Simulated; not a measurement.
According to DFT-r²SCAN+D4 with PAW potentials, Pb in the fcc (Cu type) structure (Fm-3m) relaxes to a = 4.971 Å. Pb has 12 nearest neighbours from 3.52 Å (cuboctahedral).

Electronic character: metallic (no gap).

The bulk modulus is 45.9 GPa. The relaxed-ion elastic constants in GPa are C11 = 52.6, C12 = 42.7, C44 = 17.1. The elastic constants imply a Debye temperature near 104 K.

Measured, for comparison: a (Å) 4.902 [static lattice; 0 K; as given in Gábor I. Csonka, John P. Perdew, Adrienn Ruzsinszky et al., Physical Review B (2009), arXiv:0903.4037] against 4.971; B₀ (GPa) 47.0 [static lattice; 0 K; as given in H. Levämäki, M. P. J. Punkkinen, K. Kokko et al., Physical Review B (2014), arXiv:1402.3671] against 45.9; C11 (GPa) 50.0 [temperature not stated; as given in Tobias Brink, Lena Langenohl, Hanna Bishara et al., Physical review. B. (2023), arXiv:2211.14170] against 52.6. The calculation is for a static lattice.

The cell was relaxed with r²SCAN+D4 under the symmetry of its start. The pairwise dispersion correction was not fitted to metals. As this level gives no gap, shear constants depend on the k-mesh and smearing (Fermi–Dirac, 0.1 eV here). Scalar-relativistic: spin–orbit coupling is off unless named, which matters more the heavier the elements.

Potentials: the later of the program's two PAW sets.
